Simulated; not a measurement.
**Computed properties of In**

In:
```yaml
crystal:
  lattice:
    - [-1.59727, 1.59727, 2.49909]
    - [1.59727, -1.59727, 2.49909]
    - [1.59727, 1.59727, -2.49909]
  atoms:
    - { symbol: In, position: [0.00000, 0.00000, 0.00000] }
```

Space group I4/mmm (No. 139), body-centred tetragonal; conventional cell a = 3.195 Å, b = 3.195 Å, c = 4.998 Å, α = 90.00°, β = 90.00°, γ = 90.00°.

Method: PBEsol (plane waves, PAW). The cell and atoms are relaxed at this level. Other levels are named where they apply.

Cell and energy:

Volume per atom: 25.50 Å³
Density: 7.48 g/cm³

Electronic structure:

Electronic character: metallic (no gap)
Density of states at the Fermi level: 0.41 states/eV per atom (mean over ±0.08 eV)
Gap with spin–orbit coupling: none (metallic)

Mechanics:

* **Bulk modulus (Birch–Murnaghan fit)**: 44.7 GPa
* **Pressure derivative B′**: 5.3
* **Elastic constants (relaxed ions, GPa)**: C11 = 65.0, C12 = 28.9, C13 = 41.6, C33 = 50.7, C44 = 6.7, C66 = 3.8
* **Mechanical stability**: stable (all eigenvalues of C positive)
* **Hill bulk and shear moduli**: 45.0 and 7.0 GPa
* **Young's modulus**: 20.1 GPa
* **Poisson's ratio**: 0.43
* **Debye temperature from the elastic constants**: 112 K

Measured values beside these (the calculation is for a static lattice, so differences also hold thermal and zero-point effects unless the basis says static lattice):

```tsv
quantity	measured	PBEsol	basis and source
V (Å³/atom)	25.70	25.50	static lattice; 0 K; as given in K. Lejaeghere, V. Van Speybroeck, G. Van Oost et al., Critical reviews in solid state and materials sciences (2013), arXiv:1204.2733
B₀ (GPa)	44.7	44.7	static lattice; 0 K; as given in K. Lejaeghere, V. Van Speybroeck, G. Van Oost et al., Critical reviews in solid state and materials sciences (2013), arXiv:1204.2733
```

Symmetry was held in the PBEsol relaxation. As this level gives no gap, shear constants depend on the k-mesh and smearing (Fermi–Dirac, 0.1 eV here). Axis ratios of metals converge slowly with the k-mesh, so a and c are less sure than the volume. Scalar-relativistic: spin–orbit coupling is off unless named, which matters more the heavier the elements.

Potentials: the later of the program's two PAW sets.
